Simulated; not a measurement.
# CHSi₂ (doublet): one geometry, many settings, part 2 of 2

Gaussian basis; the settings change from run to run. Earlier steps stand in the parts before.

### 6 BCCD(T) on UHF/6-31G*

The input, in.yaml:

```yaml
crystal:
  periodic: [false, false, false]
  atoms:
    - {symbol: C, position_ang: [-0.061244, -1.147988, -0.219952]}
    - {symbol: Si, position_ang: [0.099301, 0.160438, 1.164819]}
    - {symbol: Si, position_ang: [-0.033008, 0.314343, -1.142833]}
    - {symbol: H, position_ang: [-1.117401, 0.450106, 2.008353]}
basis:
  gaussian: {orbitals: "6-31G*"}
magnetization: {spin_polarized: true, initial_magnetization: 1}
correlation: {method: bccd_t, electrons: outside_noble_gas, diis_vectors: 4}
output: {forces: true}
```

Run with:

```console
$ dft run in.yaml --threads 1 --pin off --events-out ev --progress --plain --max-ram 2393MiB
```

The log of the run, cut to the lines that bear on the results:

```text
Functional definition: HF
  name "HF"
  cite "Fock, Z. Phys. 61, 126 (1930) doi:10.1007/BF01340294"
  parent pbe
[...]
506 factors; integrals over basis functions are off by at most 8.4e-4 eV
[...]
mean field -16764.60351366 eV, -616.0878156707 hartree, gradient 2.0e-6 eV, S^2 1.588843; 18 other end points of the search recorded, 0 dependent functions left out
determinant -16764.60351366 eV, -616.0878156707 hartree, with singles and doubles -16772.49686459 eV, -616.3778909670 hartree
determinant -16764.42329482 eV, -616.0811927505 hartree, with singles and doubles -16772.35568048 eV, -616.3727025467 hartree
determinant -16764.40910774 eV, -616.0806713848 hartree, with singles and doubles -16772.54500799 eV, -616.3796602042 hartree
determinant -16764.38976827 eV, -616.0799606723 hartree, with singles and doubles -16772.46768675 eV, -616.3768187013 hartree
[...]
11 core orbitals not correlated: weight in the atoms' cores, before any rotation towards them, 1.000 or more for the frozen orbitals, at most 0.000 for the correlated occupied ones
reference -16764.60351366 eV, -616.0878156707 hartree; 7, 6 occupied and 37, 38 virtual orbitals, 506 factors
second order -6.56509302 eV of doubles, -0.00000000 eV of singles
cycle   1  -7.91621245 eV  change    6.3e-2 eV  update   7.8e-2
[...]
cycle  48  -7.95536261 eV  change   -1.4e-7 eV  update   2.3e-7
perturbative correction -0.63589299 eV, -0.0233686365 hartree
[...]
Total energy: -16773.19476926 eV, -616.4035384907 hartree
Atom 0 at    -0.061244    -1.147988    -0.219952 Å, force     0.161305     2.101663     2.582592 eV/Å
Atom 1 at     0.099301     0.160438     1.164819 Å, force    -0.300558    -2.211768    -0.592199 eV/Å
Atom 2 at    -0.033008     0.314343    -1.142833 Å, force     0.119974     0.262240    -2.297192 eV/Å
Atom 3 at    -1.117401     0.450106     2.008353 Å, force     0.019280    -0.152135     0.306798 eV/Å
Dipole moment:     0.005512     0.216333     0.229711 e Å
```

It took 42 s on 1 thread of Arm Neoverse V1, shared host.

From the report: ⟨S²⟩ of the determinant 1.589 (pure doublet: 0.75); correlation -8.5913 eV; largest double amplitude 0.07. 

### 7 BCCD(T)/cc-pVDZ

in.yaml, as its differences from that of step 6:

```diff
@@ -8,5 +8,6 @@
 basis:
-  gaussian: {orbitals: "6-31G*"}
+  gaussian: {orbitals: cc-pVDZ}
 magnetization: {spin_polarized: true, initial_magnetization: 1}
-correlation: {method: bccd_t, electrons: outside_noble_gas, diis_vectors: 4}
+hamiltonian: {xc: {name: PBE0}}
+correlation: {method: bccd_t, electrons: outside_noble_gas, diis_vectors: 1}
 output: {forces: true}
```

Same command.

The log of the run, cut to the lines that bear on the results:

```text
Functional definition: PBE0
  name "PBE0"
  cite "Adamo & Barone, J. Chem. Phys. 110, 6158 (1999) doi:10.1063/1.478522"
  cite "Perdew, Burke & Ernzerhof, Phys. Rev. Lett. 77, 3865 (1996) doi:10.1103/PhysRevLett.77.3865"
  parent pbe
[...]
545 factors; integrals over basis functions are off by at most 1.1e-3 eV
[...]
mean field -16794.91903759 eV, -617.2018906263 hartree, gradient 6.6e-6 eV, S^2 0.862865; 8 other end points of the search recorded, 0 dependent functions left out
11 core orbitals not correlated: weight in the atoms' cores, before any rotation towards them, 1.000 or more for the frozen orbitals, at most 0.000 for the correlated occupied ones
reference -16764.88536219 eV, -616.0981734130 hartree; 7, 6 occupied and 37, 38 virtual orbitals, 545 factors
second order -8.57578968 eV of doubles, -0.26972363 eV of singles
cycle   1  -8.50215591 eV  change    3.4e-1 eV  update   1.3e-1
[...]
cycle  40  -9.06646910 eV  change   -2.9e-9 eV  update   1.7e-7
perturbative correction -0.63561007 eV, -0.0233582394 hartree
[...]
Total energy: -16774.58744136 eV, -616.4547182462 hartree
Atom 0 at    -0.061244    -1.147988    -0.219952 Å, force     0.124706     1.334237     2.612704 eV/Å
Atom 1 at     0.099301     0.160438     1.164819 Å, force    -0.223619    -1.983305     0.057234 eV/Å
Atom 2 at    -0.033008     0.314343    -1.142833 Å, force     0.104099     0.788715    -2.993701 eV/Å
Atom 3 at    -1.117401     0.450106     2.008353 Å, force    -0.005185    -0.139647     0.323763 eV/Å
Dipole moment:     0.029409     0.238003     0.210907 e Å
```

It took 50 s on 1 thread of Arm Neoverse V1, shared host; peak memory 0.3 GiB.

From the report: ⟨S²⟩ of the determinant 0.863 (pure doublet: 0.75); correlation -9.7021 eV; largest double amplitude 0.07.

### 8 NEVPT4(SD)(1,6)/STO-3G

The input, in.yaml:

```yaml
crystal:
  periodic: [false, false, false]
  atoms:
    - {symbol: C, position_ang: [-0.061244, -1.147988, -0.219952]}
    - {symbol: Si, position_ang: [0.099301, 0.160438, 1.164819]}
    - {symbol: Si, position_ang: [-0.033008, 0.314343, -1.142833]}
    - {symbol: H, position_ang: [-1.117401, 0.450106, 2.008353]}
basis:
  gaussian: {orbitals: STO-3G}
magnetization: {spin_polarized: false, initial_magnetization: 1}
correlation: {method: fic_nevpt4_sd, electrons: all, active_space: {window: {electrons: 1, orbitals: 6}, states: [{multiplicity: 2, weights: [1, 0.5, 1]}]}}
```

Same command.

The log of the run, cut to the lines that bear on the results:

```text
Functional definition: HF
  name "HF"
  cite "Fock, Z. Phys. 61, 126 (1930) doi:10.1007/BF01340294"
  parent pbe
[...]
437 factors; integrals over basis functions are off by at most 2.7e-8 eV
[...]
mean field -16569.13842729 eV, -608.9046062374 hartree, gradient 1.8e-6 eV, S^2 0.750000; 7 other end points of the search recorded, 0 dependent functions left out
reference -16569.13842729 eV, -608.9046062374 hartree; 18, 17 occupied and 6, 7 virtual orbitals, 437 factors
state -16568.85372774 eV, -608.8941437221 hartree
state -16567.99996274 eV, -608.8627684369 hartree
state -16564.14768935 eV, -608.7212000010 hartree
state -16568.85372774 eV, -608.8941437221 hartree; corrected -16574.22016856 eV, -609.0913567845 hartree
state -16567.99996274 eV, -608.8627684369 hartree; corrected -16573.26583596 eV, -609.0562857087 hartree
state -16564.14768935 eV, -608.7212000010 hartree; corrected -16570.72900865 eV, -608.9630590245 hartree
WARN: 3 active orbitals are nearly empty or full. The corrections depend on them more than the energy does, and are more stable in an active space without them
Total energy: -16572.63283808 eV, -609.0330234654 hartree
```

Wall time 1.4 s (1 thread of Arm Neoverse V1, shared host).

From the report: 6 determinants; active occupations (of the averaged states) 0.40, 0.40, 0.20, 0.00, 0.00, 0.00. 

### 9 MP2 on ROHF/6-31G*

The input, in.yaml:

```yaml
crystal:
  periodic: [false, false, false]
  atoms:
    - {symbol: C, position_ang: [-0.061244, -1.147988, -0.219952]}
    - {symbol: Si, position_ang: [0.099301, 0.160438, 1.164819]}
    - {symbol: Si, position_ang: [-0.033008, 0.314343, -1.142833]}
    - {symbol: H, position_ang: [-1.117401, 0.450106, 2.008353]}
basis:
  gaussian: {orbitals: "6-31G*"}
magnetization: {spin_polarized: false, initial_magnetization: 1}
hamiltonian: {pseudopotentials: {relativity: none}}
correlation: {method: mp2, electrons: outside_noble_gas}
output: {forces: true}
```

Same command.

The log of the run, cut to the lines that bear on the results:

```text
Functional definition: HF
  name "HF"
  cite "Fock, Z. Phys. 61, 126 (1930) doi:10.1007/BF01340294"
  parent pbe
[...]
506 factors; integrals over basis functions are off by at most 8.4e-4 eV
[...]
mean field -16763.90347816 eV, -616.0620898404 hartree, gradient 9.7e-6 eV, S^2 0.750000; 9 other end points of the search recorded, 0 dependent functions left out
unrestricted determinant -16764.60351364 eV, -616.0878156698 hartree, S^2 1.5889
11 core orbitals not correlated: weight in the atoms' cores, before any rotation towards them, 1.000 or more for the frozen orbitals, at most 0.000 for the correlated occupied ones
reference -16763.90347816 eV, -616.0620898404 hartree; 7, 6 occupied and 37, 38 virtual orbitals, 506 factors
second order -8.05398639 eV of doubles, -0.09681004 eV of singles
[...]
Total energy: -16772.05427458 eV, -616.3616260843 hartree
Atom 0 at    -0.061244    -1.147988    -0.219952 Å, force     0.264589     2.666117     2.947200 eV/Å
Atom 1 at     0.099301     0.160438     1.164819 Å, force    -0.486403    -2.696647    -0.721378 eV/Å
Atom 2 at    -0.033008     0.314343    -1.142833 Å, force     0.068120     0.160447    -2.424352 eV/Å
Atom 3 at    -1.117401     0.450106     2.008353 Å, force     0.153694    -0.129917     0.198530 eV/Å
Dipole moment:     0.007553     0.217822     0.256114 e Å
```

It took 4.2 s on 1 thread of Arm Neoverse V1, shared host.

### 10 HF (UHF)/6-31G

The input, in.yaml:

```yaml
crystal:
  periodic: [false, false, false]
  atoms:
    - {symbol: C, position_ang: [-0.061244, -1.147988, -0.219952]}
    - {symbol: Si, position_ang: [0.099301, 0.160438, 1.164819]}
    - {symbol: Si, position_ang: [-0.033008, 0.314343, -1.142833]}
    - {symbol: H, position_ang: [-1.117401, 0.450106, 2.008353]}
basis:
  gaussian: {orbitals: 6-31G}
magnetization: {spin_polarized: true, initial_magnetization: 1}
hamiltonian: {xc: hf}
output: {orbitals: {seedname: orbitals}}
```

The command is unchanged.

The log of the run, cut to the lines that bear on the results:

```text
Functional definition: HF
  name "HF"
  cite "Fock, Z. Phys. 61, 126 (1930) doi:10.1007/BF01340294"
  parent pbe
[...]
439 factors; integrals over basis functions are off by at most 1.9e-4 eV
[...]
mean field -16762.24080001 eV, -616.0009875456 hartree, gradient 1.1e-5 eV, S^2 1.674410; 8 other end points of the search recorded, 0 dependent functions left out
reference -16762.24080001 eV, -616.0009875456 hartree; 18, 17 occupied and 19, 20 virtual orbitals, 439 factors
Total energy: -16762.24080001 eV, -616.0009875456 hartree
```

Wall time 2.4 s (1 thread of Arm Neoverse V1, shared host).

From the report: ⟨S²⟩ of the determinant 1.674 (pure doublet: 0.75). The determinant of HF (⟨S²⟩ 1.67) is far from a pure spin state, so its energy mixes those of several spin states; that is harmless only where they are near-degenerate.

### 11 The runs in one table

 † marks a result that the program doubts.

| level | correlated | functions | energy (eV) | time |
| --- | --- | --- | --- | --- |
| CCSDT(Q) on UHF/6-31G | outside noble gas | 37 | -16768.1336 | 52 s |
| CCSD(T) on ROHF/def2-mTZVP | outside noble gas | 66 | -16774.4589 | 63 s |
| MRCISD+Q(relaxed)(5,5)/6-31G (mean of several states) | outside noble gas | 37 | -16767.3809 | 4.4 s |
| CCSD on ROHF/def2-mTZVP (beside a point charge) † | outside noble gas | 66 | -16773.9137 | 27 s |
| BCCD(T) on UHF/6-31G* | outside noble gas | 55 | -16773.1948 | 42 s |
| BCCD(T)/cc-pVDZ (on PBE0 orbitals) | outside noble gas | 55 | -16774.5874 | 50 s |
| NEVPT4(SD)(1,6)/STO-3G (mean of several states) † | all | 24 | -16572.6328 | 1.4 s |
| MP2 on ROHF/6-31G* | outside noble gas | 55 | -16772.0543 | 4.2 s |
| HF (UHF)/6-31G |  | 37 | -16762.2408 | 2.4 s |

### 12 What came out

What follows sums up all 2 parts.

| quantity | value |
| --- | --- |
| runs | 9 |
| quickest | NEVPT4(SD)(1,6)/STO-3G (mean of several states) †, 1.4 s |
| slowest | CCSD(T) on ROHF/def2-mTZVP, 63 s |

**Reading.** Total energies in different bases, with other cores or another treatment of relativity can't be set against each other. CCSD(T) on ROHF/def2-mTZVP took 43 times as long as NEVPT4(SD)(1,6)/STO-3G (mean of several states) †; the jobs differ in more than the method.
